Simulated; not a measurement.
AlCo: computed property card

AlCo (CsCl type, Pm-3m), a = 2.852 Å, b = 2.852 Å, c = 2.852 Å, α = 90.00°, β = 90.00°, γ = 90.00°.

Space group Pm-3m (No. 221), CsCl type; conventional cell a = 2.8520 Å, b = 2.8520 Å, c = 2.8520 Å, α = 90.00°, β = 90.00°, γ = 90.00°.

Method: plane-wave PAW PBE. The cell and atoms are relaxed at this level. Other levels are named where they apply.

**Cell and energy**

```yaml
volume_per_atom: 11.60 Å³
density: 6.15 g/cm³
Formation energy from the elements (no fitted shifts): -0.59 eV/atom
```

**Electronic structure**

```yaml
electronic_character: metallic (no gap)
Density of states at the Fermi level: 0.33 states/eV per atom (mean over ±0.08 eV)
```

**Magnetism**

```yaml
magnetic_order: non-magnetic (starting moments vanished)
```

**Mechanics**

```yaml
Bulk modulus (Birch–Murnaghan fit): 179 GPa
Pressure derivative B′: 4.3
```

Measured values beside these (the calculation is for a static lattice, so differences also hold thermal and zero-point effects unless the basis says static lattice):

```tsv
quantity	measured	PBE	basis and source
a (Å)	2.861	2.852	room temperature; as given in arXiv:1910.09660
B₀ (GPa)	162	179	room temperature; as given in arXiv:1910.09660
ΔH_f (eV/atom)	-0.54	-0.59	room temperature; 298 K; as given in Amanda Wang, Ryan Kingsbury, Matthew McDermott et al., Scientific Reports (2021), doi:10.1038/s41598-021-94550-5
```

Symmetry was held in the PBE relaxation. The workflow began spin-polarised and lost its moments. The references are the lowest solids computed at this level, not always the standard phases.

Potentials: the later of the program's two PAW sets.
